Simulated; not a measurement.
**SiH4 (singlet): wave-function methods side by side at distance H1–H2 along a hydrogen transfer = 1.076 Å, cc-pVTZ**

How much of the correlation energy of SiH4 (singlet) does each wave-function method recover here?

Method: cc-pVTZ, core rule «outside noble gas», up to 5 orbitals frozen; program: unnamed code, Gaussian basis.

Plan: UHF; CCSD(T) on RHF; CCSD(T) on UHF; BCCD(T) on RHF; CISD; CCSDT(Q) on RHF; CASSCF and NEVPT2, 8 electrons in 8 orbitals.

4 further runs of the same task are left out: 4 that didn't finish.

## Step 1: The system

The geometry derives from fragments relaxed apart (PBE0/def2-TZVP) and kept rigid, so it is no stationary point. A hydrogen atom is moved between rigid fragments.

5 atoms, charge 0, spin multiplicity 1.

Atoms are counted from 1 here; the program's logs count them from 0.

Bond lengths: H2–Si3 1.440 Å, Si3–H4 1.526 Å, Si3–H5 1.526 Å. Angles: H2–Si3–H4 113.7°, H2–Si3–H5 113.7°, H4–Si3–H5 91.2°.

As a file:

```
H    -2.4303    0.0549    0.0000
H    -1.3543    0.0549    0.0000
Si    0.0857    0.0549    0.0000
H     0.6979   -0.8194    1.0900
H     0.6979   -0.8194   -1.0900
```

In the tables R marks a restricted determinant and U an unrestricted one; 'valence' is the active space of 8 electrons in 8 orbitals; energies count from the table's Hartree-Fock row.

## Step 2: UHF

in.yaml

```yaml
crystal:
  periodic: [false, false, false]
  atoms:
    - {symbol: H, position_ang: [-2.430273, 0.054876, 0.000000]}
    - {symbol: H, position_ang: [-1.354273, 0.054876, 0.000000]}
    - {symbol: Si, position_ang: [0.085727, 0.054876, 0.000000]}
    - {symbol: H, position_ang: [0.697908, -0.819409, 1.090012]}
    - {symbol: H, position_ang: [0.697908, -0.819409, -1.090012]}
basis:
  gaussian: {orbitals: cc-pVTZ}
magnetization: {spin_polarized: true, initial_magnetization: 0}
hamiltonian: {xc: hf}
output: {orbitals: {seedname: orbitals}}
```

The run is started by

```
$ dft run in.yaml --threads 1 --pin off --events-out ev --progress --plain --max-ram 2393MiB
```

What it wrote:

```text
Functional definition: HF
  name "HF"
  cite "Fock, Z. Phys. 61, 126 (1930) doi:10.1007/BF01340294"
  parent pbe
  exchange = exact_x
  correlation = 0
595 factors; their error is unknown
mean field evaluation 1: about -7919.5859 eV, gradient 7.0e0 eV
mean field evaluation 2: about -7920.1277 eV, gradient 2.1e0 eV
mean field evaluation 4: about -7920.1862 eV, gradient 1.3e-1 eV
mean field evaluation 8: about -7920.3829 eV, gradient 1.7e-4 eV
mean field evaluation 16: about -7921.4285 eV, gradient 1.2e-1 eV
mean field evaluation 32: about -7921.4287 eV, gradient 1.7e-4 eV
mean field -7921.42865377 eV, -291.1071336887 hartree, gradient 7.2e-6 eV, S^2 0.878350; 2 other end points of the search recorded, 0 dependent functions left out
reference -7921.42865377 eV, -291.1071336887 hartree; 9, 9 occupied and 81, 81 virtual orbitals, 595 factors
Total energy: -7921.42865377 eV, -291.1071336887 hartree
```

It took 1.8 s on 1 thread of Arm Neoverse N1, shared host.

From the report: ⟨S²⟩ of the determinant 0.878 (pure singlet: 0.00). The determinant is far from a pure spin state, so its energy mixes those of several spin states (harmless only where they are near-degenerate, as at dissociation).

The unrestricted solution breaks the spin symmetry, so the restricted determinant is unstable here.

## Step 3: CCSD(T) on RHF

Changes to in.yaml since step 2:

```diff
@@ -10,4 +10,3 @@
   gaussian: {orbitals: cc-pVTZ}
-magnetization: {spin_polarized: true, initial_magnetization: 0}
-hamiltonian: {xc: hf}
-output: {orbitals: {seedname: orbitals}}
+magnetization: {spin_polarized: false}
+correlation: {method: ccsd_t, electrons: outside_noble_gas}
```

Launched as before.

What it wrote:

```text
Functional definition: HF
  name "HF"
  cite "Fock, Z. Phys. 61, 126 (1930) doi:10.1007/BF01340294"
  parent pbe
  exchange = exact_x
  correlation = 0
499 factors; integrals over basis functions are off by at most 1.7e-3 eV
mean field evaluation 1: about -7919.7787 eV, gradient 9.8e0 eV
mean field evaluation 2: about -7919.7809 eV, gradient 9.8e0 eV
mean field evaluation 4: about -7920.3784 eV, gradient 8.3e-1 eV
mean field evaluation 8: about -7920.3832 eV, gradient 7.1e-4 eV
mean field evaluation 16: about -7920.3832 eV, gradient 3.9e-6 eV
mean field -7920.38318067 eV, -291.0687132611 hartree, gradient 3.9e-6 eV, S^2 0.000000; 0 other end points of the search recorded, 0 dependent functions left out; unrestricted orbitals would lower it
unrestricted determinant -7921.42892955 eV, -291.1071438235 hartree, S^2 0.8783
5 core orbitals not correlated: weight in the atoms' cores, before any rotation towards them, 1.000 or more for the frozen orbitals, at most 0.000 for the correlated occupied ones
reference -7920.38318067 eV, -291.0687132611 hartree; 4, 4 occupied and 81, 81 virtual orbitals, 499 factors
second order -4.48769723 eV of doubles, -0.00000000 eV of singles
cycle   1  -5.13341300 eV  change   -6.5e-1 eV  update   8.8e-2
cycle   2  -5.50120469 eV  change   -3.7e-1 eV  update   4.6e-2
cycle   3  -5.55304162 eV  change   -5.2e-2 eV  update   2.1e-2
cycle   4  -5.56289869 eV  change   -9.9e-3 eV  update   1.0e-2
cycle   5  -5.56353120 eV  change   -6.3e-4 eV  update   4.2e-3
cycle   6  -5.56381853 eV  change   -2.9e-4 eV  update   2.1e-3
cycle   7  -5.56428398 eV  change   -4.7e-4 eV  update   1.2e-3
cycle   8  -5.56455023 eV  change   -2.7e-4 eV  update   4.1e-4
cycle   9  -5.56436928 eV  change    1.8e-4 eV  update   1.6e-4
cycle  10  -5.56437973 eV  change   -1.0e-5 eV  update   4.7e-5
cycle  11  -5.56440293 eV  change   -2.3e-5 eV  update   1.6e-5
cycle  12  -5.56440047 eV  change    2.5e-6 eV  update   4.2e-6
perturbative correction -0.23986880 eV, -0.0088150158 hartree
Total energy: -7926.18744994 eV, -291.2820162225 hartree
```

Run time: 3 s. Hardware: 1 thread of Arm Neoverse N1, shared host.

From the report: correlation -5.8043 eV; T1 0.026; largest double amplitude 0.25.

## Step 4: CCSD(T) on UHF

Changes to in.yaml since step 3:

```diff
@@ -10,3 +10,3 @@
   gaussian: {orbitals: cc-pVTZ}
-magnetization: {spin_polarized: false}
+magnetization: {spin_polarized: true, initial_magnetization: 0}
 correlation: {method: ccsd_t, electrons: outside_noble_gas}
```

Launched as before.

What it wrote:

```text
Functional definition: HF
  name "HF"
  cite "Fock, Z. Phys. 61, 126 (1930) doi:10.1007/BF01340294"
  parent pbe
  exchange = exact_x
  correlation = 0
499 factors; integrals over basis functions are off by at most 1.7e-3 eV
mean field evaluation 1: about -7919.7787 eV, gradient 7.0e0 eV
mean field evaluation 2: about -7919.7809 eV, gradient 7.0e0 eV
mean field evaluation 4: about -7920.3784 eV, gradient 5.9e-1 eV
mean field evaluation 8: about -7920.3832 eV, gradient 5.8e-4 eV
mean field evaluation 16: about -7921.4289 eV, gradient 6.8e-4 eV
mean field evaluation 32: about -7920.3213 eV, gradient 2.1e0 eV
mean field evaluation 64: about -7921.4289 eV, gradient 4.2e-6 eV
mean field evaluation 96: about -7921.4289 eV, gradient 1.8e-2 eV
mean field evaluation 128: about -7919.0581 eV, gradient 3.1e-2 eV
mean field evaluation 160: about -7919.0581 eV, gradient 7.9e-4 eV
mean field -7921.42892955 eV, -291.1071438238 hartree, gradient 2.6e-6 eV, S^2 0.878349; 6 other end points of the search recorded, 0 dependent functions left out
determinant -7921.42892955 eV, -291.1071438238 hartree, with singles and doubles -7925.95616656 eV, -291.2735167152 hartree
determinant -7919.05809140 eV, -291.0200171286 hartree, with singles and doubles -7924.81033310 eV, -291.2314081121 hartree
determinant -7920.38318067 eV, -291.0687132611 hartree, with singles and doubles -7926.10348747 eV, -291.2789306587 hartree
5 core orbitals not correlated: weight in the atoms' cores, before any rotation towards them, 1.000 or more for the frozen orbitals, at most 0.000 for the correlated occupied ones
reference -7921.42892955 eV, -291.1071438238 hartree; 4, 4 occupied and 81, 81 virtual orbitals, 499 factors
second order -3.52581132 eV of doubles, -0.00000000 eV of singles
cycle   1  -4.41193952 eV  change   -3.6e-1 eV  update   2.3e-2
cycle   2  -4.42317668 eV  change   -1.1e-2 eV  update   1.0e-2
cycle   3  -4.43249375 eV  change   -9.3e-3 eV  update   7.8e-3
cycle   4  -4.44544496 eV  change   -1.3e-2 eV  update   6.6e-3
cycle   5  -4.46469363 eV  change   -1.9e-2 eV  update   5.0e-3
cycle   6  -4.47537469 eV  change   -1.1e-2 eV  update   2.4e-3
cycle   7  -4.47692201 eV  change   -1.5e-3 eV  update   8.7e-4
cycle   8  -4.47763543 eV  change   -7.1e-4 eV  update   4.6e-4
cycle   9  -4.47788871 eV  change   -2.5e-4 eV  update   2.6e-4
cycle  10  -4.47791342 eV  change   -2.5e-5 eV  update   1.2e-4
cycle  11  -4.47792054 eV  change   -7.1e-6 eV  update   5.5e-5
cycle  12  -4.47790252 eV  change    1.8e-5 eV  update   2.4e-5
cycle  13  -4.47788320 eV  change    1.9e-5 eV  update   9.7e-6
cycle  14  -4.47787945 eV  change    3.8e-6 eV  update   3.4e-6
perturbative correction -0.17507694 eV, -0.0064339589 hartree
Total energy: -7926.08188595 eV, -291.2781368173 hartree
```

Run time: 12 s. Hardware: 1 thread of Arm Neoverse N1, shared host; peak memory 0.34 GiB.

From the report: ⟨S²⟩ of the determinant 0.878 (pure singlet: 0.00); correlation -4.6530 eV; T1 0.064; largest double amplitude 0.15. The determinant is far from a pure spin state, so its energy mixes those of several spin states (harmless only where they are near-degenerate, as at dissociation).

## Step 5: BCCD(T) on RHF

Changes to in.yaml since step 4:

```diff
@@ -10,3 +10,3 @@
   gaussian: {orbitals: cc-pVTZ}
-magnetization: {spin_polarized: true, initial_magnetization: 0}
-correlation: {method: ccsd_t, electrons: outside_noble_gas}
+magnetization: {spin_polarized: false}
+correlation: {method: bccd_t, electrons: outside_noble_gas}
```

Launched as before.

What it wrote:

```text
Functional definition: HF
  name "HF"
  cite "Fock, Z. Phys. 61, 126 (1930) doi:10.1007/BF01340294"
  parent pbe
  exchange = exact_x
  correlation = 0
499 factors; integrals over basis functions are off by at most 1.7e-3 eV
mean field evaluation 1: about -7919.7787 eV, gradient 9.8e0 eV
mean field evaluation 2: about -7919.7809 eV, gradient 9.8e0 eV
mean field evaluation 4: about -7920.3784 eV, gradient 8.3e-1 eV
mean field evaluation 8: about -7920.3832 eV, gradient 7.1e-4 eV
mean field evaluation 16: about -7920.3832 eV, gradient 3.9e-6 eV
mean field -7920.38318067 eV, -291.0687132611 hartree, gradient 3.9e-6 eV, S^2 0.000000; 0 other end points of the search recorded, 0 dependent functions left out; unrestricted orbitals would lower it
unrestricted determinant -7921.42892955 eV, -291.1071438235 hartree, S^2 0.8783
5 core orbitals not correlated: weight in the atoms' cores, before any rotation towards them, 1.000 or more for the frozen orbitals, at most 0.000 for the correlated occupied ones
reference -7920.38318067 eV, -291.0687132611 hartree; 4, 4 occupied and 81, 81 virtual orbitals, 499 factors
second order -4.48769723 eV of doubles, -0.00000000 eV of singles
cycle   1  -5.15075990 eV  change   -6.6e-1 eV  update   8.8e-2
cycle   2  -5.50700650 eV  change   -3.6e-1 eV  update   4.6e-2
cycle   3  -5.55184964 eV  change   -4.5e-2 eV  update   2.1e-2
cycle   4  -5.55357017 eV  change   -1.7e-3 eV  update   1.0e-2
cycle   5  -5.55302895 eV  change    5.4e-4 eV  update   4.9e-3
cycle   6  -5.55276205 eV  change    2.7e-4 eV  update   2.4e-3
cycle   7  -5.55253961 eV  change    2.2e-4 eV  update   1.3e-3
cycle   8  -5.55307413 eV  change   -5.3e-4 eV  update   5.2e-4
cycle   9  -5.55295013 eV  change    1.2e-4 eV  update   1.9e-4
cycle  10  -5.55288270 eV  change    6.7e-5 eV  update   6.2e-5
cycle  11  -5.55291466 eV  change   -3.2e-5 eV  update   1.9e-5
cycle  12  -5.55291042 eV  change    4.2e-6 eV  update   6.2e-6
perturbative correction -0.25045228 eV, -0.0092039516 hartree
Total energy: -7926.18654337 eV, -291.2819829066 hartree
```

It took 4 s on 1 thread of Arm Neoverse N1, shared host.

From the report: correlation -5.8034 eV; largest double amplitude 0.25.

## Step 6: CISD

Changes to in.yaml since step 5:

```diff
@@ -10,3 +10,2 @@
   gaussian: {orbitals: cc-pVTZ}
-magnetization: {spin_polarized: false}
-correlation: {method: bccd_t, electrons: outside_noble_gas}
+correlation: {active_space: {ras: {orbitals: [4, 0, 81], electrons: 8, max_holes: 2, max_particles: 2}, fixed_orbitals: true}}
```

Same command.

What it wrote:

```text
Functional definition: HF
  name "HF"
  cite "Fock, Z. Phys. 61, 126 (1930) doi:10.1007/BF01340294"
  parent pbe
  exchange = exact_x
  correlation = 0
499 factors; integrals over basis functions are off by at most 1.7e-3 eV
mean field evaluation 1: about -7919.7787 eV, gradient 9.8e0 eV
mean field evaluation 2: about -7919.7809 eV, gradient 9.8e0 eV
mean field evaluation 4: about -7920.3784 eV, gradient 8.3e-1 eV
mean field evaluation 8: about -7920.3832 eV, gradient 7.1e-4 eV
mean field -7920.38318067 eV, -291.0687132611 hartree, gradient 3.9e-6 eV, S^2 0.000000; 0 other end points of the search recorded, 0 dependent functions left out
reference -7920.38318067 eV, -291.0687132611 hartree; 9, 9 occupied and 81, 81 virtual orbitals, 499 factors
state -7925.48885198 eV, -291.2563432211 hartree
Total energy: -7925.48885198 eV, -291.2563432211 hartree
```

Wall time 8.5 s (1 thread of Arm Neoverse N1, shared host); peak memory 0.35 GiB.

From the report: 73,013 determinants.

## Step 7: CCSDT(Q) on RHF

Changes to in.yaml since step 6:

```diff
@@ -10,2 +10,3 @@
   gaussian: {orbitals: cc-pVTZ}
-correlation: {active_space: {ras: {orbitals: [4, 0, 81], electrons: 8, max_holes: 2, max_particles: 2}, fixed_orbitals: true}}
+magnetization: {spin_polarized: false}
+correlation: {method: ccsdt_q, electrons: outside_noble_gas}
```

Same command.

What it wrote:

```text
Functional definition: HF
  name "HF"
  cite "Fock, Z. Phys. 61, 126 (1930) doi:10.1007/BF01340294"
  parent pbe
  exchange = exact_x
  correlation = 0
1098 factors; integrals over basis functions are off by at most 2.6e-7 eV
mean field evaluation 1: about -7919.7786 eV, gradient 9.8e0 eV
mean field evaluation 2: about -7919.7809 eV, gradient 9.8e0 eV
mean field evaluation 4: about -7920.3783 eV, gradient 8.3e-1 eV
mean field evaluation 8: about -7920.3832 eV, gradient 5.7e-4 eV
mean field evaluation 16: about -7920.3832 eV, gradient 2.9e-6 eV
mean field -7920.38318053 eV, -291.0687132561 hartree, gradient 2.9e-6 eV, S^2 0.000000; 0 other end points of the search recorded, 0 dependent functions left out; unrestricted orbitals would lower it
unrestricted determinant -7921.42893838 eV, -291.1071441481 hartree, S^2 0.8783
5 core orbitals not correlated: weight in the atoms' cores, before any rotation towards them, 1.000 or more for the frozen orbitals, at most 0.000 for the correlated occupied ones
reference -7920.38318053 eV, -291.0687132561 hartree; 4, 4 occupied and 81, 81 virtual orbitals, 1098 factors
second order -4.48773584 eV of doubles, -0.00000000 eV of singles
cycle   1  -5.13338359 eV  change   -6.5e-1 eV  update   9.6e-2
cycle   2  -5.66452189 eV  change   -5.3e-1 eV  update   5.7e-2
cycle   3  -5.81850136 eV  change   -1.5e-1 eV  update   3.1e-2
cycle   4  -5.81873684 eV  change   -2.4e-4 eV  update   1.7e-2
cycle   5  -5.84297567 eV  change   -2.4e-2 eV  update   8.0e-3
cycle   6  -5.84603762 eV  change   -3.1e-3 eV  update   4.6e-3
cycle   7  -5.84282168 eV  change    3.2e-3 eV  update   2.0e-3
cycle   8  -5.84620128 eV  change   -3.4e-3 eV  update   1.1e-3
cycle   9  -5.84609980 eV  change    1.0e-4 eV  update   3.7e-4
cycle  10  -5.84524106 eV  change    8.6e-4 eV  update   2.1e-4
cycle  11  -5.84548843 eV  change   -2.5e-4 eV  update   8.7e-5
cycle  12  -5.84556632 eV  change   -7.8e-5 eV  update   4.2e-5
cycle  13  -5.84559140 eV  change   -2.5e-5 eV  update   1.4e-5
cycle  14  -5.84557360 eV  change    1.8e-5 eV  update   6.8e-6
cycle  15  -5.84556399 eV  change    9.6e-6 eV  update   2.4e-6
cycle  16  -5.84556691 eV  change   -2.9e-6 eV  update   9.4e-7
cycle  17  -5.84556812 eV  change   -1.2e-6 eV  update   3.5e-7
cycle  18  -5.84556830 eV  change   -1.9e-7 eV  update   1.2e-7
perturbative correction -0.01447651 eV, -0.0005320019 hartree
Total energy: -7926.24322535 eV, -291.2840659308 hartree
```

It took 2.2 min on 1 thread of Arm Neoverse N1, shared host; peak memory 0.72 GiB.

From the report: correlation -5.8600 eV; T1 0.030; largest double amplitude 0.31.

## Step 8: CASSCF and NEVPT2, 8 electrons in 8 orbitals

Changes to in.yaml since step 7:

```diff
@@ -10,3 +10,2 @@
   gaussian: {orbitals: cc-pVTZ}
-magnetization: {spin_polarized: false}
-correlation: {method: ccsdt_q, electrons: outside_noble_gas}
+correlation: {method: sc_nevpt2, electrons: outside_noble_gas, active_space: {window: {electrons: 8, orbitals: 8}, shells: [{species: H, l: s, shell: 1}, {species: Si, l: s, shell: 3}, {species: Si, l: p, shell: 3}]}}
```

Launched as before.

What it wrote:

```text
Functional definition: HF
  name "HF"
  cite "Fock, Z. Phys. 61, 126 (1930) doi:10.1007/BF01340294"
  parent pbe
  exchange = exact_x
  correlation = 0
1098 factors; integrals over basis functions are off by at most 2.6e-7 eV
mean field evaluation 1: about -7919.7786 eV, gradient 9.8e0 eV
mean field evaluation 2: about -7919.7809 eV, gradient 9.8e0 eV
mean field evaluation 4: about -7920.3783 eV, gradient 8.3e-1 eV
mean field evaluation 8: about -7920.3832 eV, gradient 5.7e-4 eV
mean field -7920.38318053 eV, -291.0687132561 hartree, gradient 2.9e-6 eV, S^2 0.000000; 0 other end points of the search recorded, 0 dependent functions left out; unrestricted orbitals would lower it
reference -7920.38318053 eV, -291.0687132561 hartree; 9, 9 occupied and 81, 81 virtual orbitals, 1098 factors
state -7922.95478059 eV, -291.1632178150 hartree
state -7922.95478059 eV, -291.1632178150 hartree; corrected -7925.26653896 eV, -291.2481733683 hartree
Total energy: -7925.26653896 eV, -291.2481733683 hartree
Checks for a lower state left out: starts, orbital_swaps
```

Wall time 9 s (1 thread of Arm Neoverse N1, shared host).

From the report: 2,500 determinants; active occupations 1.99, 1.98, 1.97, 1.70, 0.30, 0.02, 0.02, 0.02.

## Step 9: How many determinants matter

Natural occupations of the CASSCF valence state about the gap (report; correlated orbitals 1 to 8): 1.985, 1.978, 1.973, 1.704, 0.296, 0.025, 0.023, 0.016. The count of effectively unpaired electrons, Σ n²(2 − n)², is 0.52; a single determinant of this spin has 0.

## Step 10: All levels against the top one

No level here is safe as a reference; RCCSDT(Q) serves as a yardstick only. Rows without a time come out of other runs: HF, MP2 and CCSD of CCSD(T), CCSDT of CCSDT(Q), CASSCF and MRCISD of the multireference runs.

Differences are taken before rounding.

```csv
method,energy from the lowest RHF (meV),from RCCSDT(Q) (meV),time
RHF,0.0,+5860.0,
UHF,-1045.7,+4814.3,
RMP2,-4487.7,+1372.3,
UMP2,-4571.6,+1288.5,
CISD,-5105.7,+754.4,8.5 s
RCCSD,-5564.4,+295.6,
UCCSD,-5523.6,+336.4,
RCCSD(T),-5804.3,+55.8,3 s
UCCSD(T),-5698.7,+161.3,12 s
BCCD(T),-5803.4,+56.7,4 s
RCCSDT,-5845.6,+14.5,
RCCSDT(Q),-5860.0,0,2.2 min
CASSCF valence,-2571.6,+3288.4,
NEVPT2 valence,-4883.4,+976.7,9 s
```

Among the levels timed on like hardware and quicker than the yardstick, those that no quicker one beats, quickest first: RCCSD(T) (3 s, +55.8 meV).

## Step 11: What came out

```
                      quantity        value
RCCSDT(Q) below the RHF energy   -5.8600 eV
           RMP2 from RCCSDT(Q)  +1372.3 meV
           UMP2 from RCCSDT(Q)  +1288.5 meV
          RCCSD from RCCSDT(Q)   +295.6 meV
       RCCSD(T) from RCCSDT(Q)    +55.8 meV
       UCCSD(T) from RCCSDT(Q)   +161.3 meV
 NEVPT2 valence from RCCSDT(Q)   +976.7 meV
                 T1 diagnostic        0.026
effectively unpaired electrons         0.52
```

In words: RCCSD(T) lands +55.8 meV from the yardstick (1.0 % of the correlation energy). CCSD(T) misses by +55.8 meV on the restricted determinant and by +161.3 meV on the unrestricted one; the two need not hold the same state or core. The occupations show some static correlation. Warnings: restricted reference is unstable; spin contamination; large T1 diagnostic.
